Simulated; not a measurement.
### Question
CoSi₂ (fluorite or antifluorite type, Fm-3m) is relaxed with DFT-PBE with PAW potentials. What lattice parameters of the conventional cell result?

### Answer
a = 5.360 Å.

### Question
Is it a metal or does it have a gap at this level?

### Answer
No gap at this level.

Measured, for comparison: a (Å) 5.365 [room temperature; as given in Ganesh Hegde, R. Chris Bowen, Applied Physics Letters (2014), arXiv:1405.1317] against 5.360. The calculation is for a static lattice.

The cell was relaxed with PBE under the symmetry of its start. No spin polarisation was allowed.

Potentials: the earlier of the program's two PAW sets.
